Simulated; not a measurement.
# SiN (doublet): inputs that go wrong at distance Si1–N2 = 2.842 Å

2 inputs are run for SiN (doublet) as typed; the log has to tell whether the result can be used and what must change.

Method: the settings change from run to run; program: unnamed code, Gaussian basis.

## 1. What is computed

The geometry derives from a PBE0/def2-TZVP stationary point (not a proven minimum). One bond is set to the value named and the two fragments are kept rigid.

2 atoms, charge 0, spin multiplicity 2.

Atoms are counted from 1 here; the program's logs count them from 0.

No contacts short enough for the rule that draws bonds.

## 2. Attempt 1

File in.yaml:

```yaml
crystal:
  periodic: [false, false, false]
  atoms:
    - {symbol: Si, position_ang: [0.000000, 0.000000, 0.000000]}
    - {symbol: N, position_ang: [0.000000, 0.000000, 2.842000]}
basis:
  gaussian: {orbitals: "6-31G*"}
magnetization: {spin_polarized: false, initial_magnetization: 1}
correlation: {active_space: {ras: {orbitals: [4, 1, 23], electrons: 29, max_holes: 2, max_particles: 2}, fixed_orbitals: true}}
accuracy: high
output: {forces: true}
```

Run with:

```
$ dft run in.yaml --threads 1 --pin off --events-out ev --progress --plain --max-ram 2393MiB
```

Output:

```text
Functional definition: HF
  name "HF"
  cite "Fock, Z. Phys. 61, 126 (1930) doi:10.1007/BF01340294"
  parent pbe
  exchange = exact_x
  correlation = 0
552 factors; integrals over basis functions are off by at most 3.6e-9 eV
mean field evaluation 1: about -9321.1702 eV, gradient 4.6e1 eV
mean field evaluation 2: about -9321.1790 eV, gradient 4.6e1 eV
mean field evaluation 4: about -9333.6511 eV, gradient 6.4e0 eV
mean field evaluation 8: about -9334.1034 eV, gradient 6.7e-1 eV
mean field evaluation 16: about -9334.1073 eV, gradient 1.5e-8 eV
mean field evaluation 32: about -9334.2493 eV, gradient 3.2e-8 eV
mean field evaluation 64: about -9334.1073 eV, gradient 1.5e-8 eV
mean field evaluation 96: about -9333.6593 eV, gradient 1.4e-3 eV
mean field evaluation 128: about -9334.5002 eV, gradient 3.3e-1 eV
mean field evaluation 160: about -9333.7019 eV, gradient 6.8e0 eV
mean field evaluation 192: about -9334.3889 eV, gradient 6.9e-1 eV
mean field evaluation 224: about -9334.5109 eV, gradient 3.8e-1 eV
mean field evaluation 256: about -9333.4582 eV, gradient 1.0e1 eV
mean field evaluation 288: about -9333.6568 eV, gradient 1.9e-1 eV
mean field evaluation 320: about -9333.8762 eV, gradient 9.8e-1 eV
mean field evaluation 352: about -9332.6954 eV, gradient 1.5e1 eV
mean field evaluation 384: about -9333.6405 eV, gradient 1.2e0 eV
mean field evaluation 416: about -9334.0484 eV, gradient 2.6e-1 eV
mean field evaluation 448: about -9333.7692 eV, gradient 7.4e0 eV
mean field -9334.52099851 eV, -343.0373195296 hartree, gradient 1.7e-8 eV, S^2 0.750000; 25 other end points of the search recorded, 0 dependent functions left out
reference -9334.52099851 eV, -343.0373195296 hartree; 11, 10 occupied and 23, 24 virtual orbitals, 552 factors
Error: 29 electrons in 28 orbitals form no window around the highest filled level of the reference
```

Run time: 2.3 s. Hardware: 1 thread of Arm Neoverse V1, shared host.

What is wrong: The run stopped with an error. The electron count of the restricted space is wrong. To mend it, count the correlated electrons again.

## 3. Attempt 2

File in.yaml:

```yaml
crystal:
  periodic: [false, false, false]
  atoms:
    - {symbol: Si, position_ang: [0.000000, 0.000000, 0.000000]}
    - {symbol: N, position_ang: [0.000000, 0.000000, 2.842000]}
basis:
  gaussian: {orbitals: cc-pVDZ, fitting: {mean_field: def2-universal-jkfit}}
magnetization: {spin_polarized: false, initial_magnetization: 1}
correlation: {method: sc_nevpt2, electrons: valence, active_space: {window: {electrons: 4, orbitals: 3}}}
```

Launched as before.

Output:

```text
Functional definition: HF
  name "HF"
  cite "Fock, Z. Phys. 61, 126 (1930) doi:10.1007/BF01340294"
  parent pbe
  exchange = exact_x
  correlation = 0
205 factors; integrals over basis functions are off by at most 1.8e-2 eV
mean field evaluation 1: about -9321.7302 eV, gradient 4.6e1 eV
mean field evaluation 2: about -9250.7547 eV, gradient 9.9e1 eV
mean field evaluation 4: about -9334.6837 eV, gradient 3.1e0 eV
mean field evaluation 8: about -9334.7649 eV, gradient 9.4e-4 eV
mean field evaluation 16: about -9334.9050 eV, gradient 2.5e-6 eV
mean field evaluation 32: about -9334.8981 eV, gradient 5.9e-1 eV
mean field evaluation 64: about -9334.9649 eV, gradient 3.2e0 eV
mean field evaluation 96: about -9335.0880 eV, gradient 4.5e-1 eV
mean field evaluation 128: about -9334.1758 eV, gradient 4.9e0 eV
mean field evaluation 160: about -9334.5138 eV, gradient 9.9e-1 eV
mean field evaluation 192: about -9334.8065 eV, gradient 6.6e0 eV
mean field evaluation 224: about -9334.9873 eV, gradient 2.6e-1 eV
mean field -9335.14183077 eV, -343.0601346944 hartree, gradient 2.3e-6 eV, S^2 0.750000; 25 other end points of the search recorded, 0 dependent functions left out
reference -9335.14183077 eV, -343.0601346944 hartree; 11, 10 occupied and 21, 22 virtual orbitals, 205 factors
Error: 4 electrons in 3 orbitals form no window around the highest filled level of the reference
```

It took 1.8 s on 1 thread of Arm Neoverse V1, shared host.

**Diagnosis.** The run stopped with an error. The active window can't be built from these electrons and orbitals. Fix: choose counts that fit the spin, the electrons and the basis.

## 4. How the runs ended

```tsv
attempt	level	ended	cause	time
1	CISD/6-31G*	stopped by an error	the electron count of the restricted space is wrong	2.3 s
2	NEVPT2(4,3)/cc-pVDZ	stopped by an error	the active window can't be built from these electrons and orbitals	1.8 s
```

2 stopped by an error.
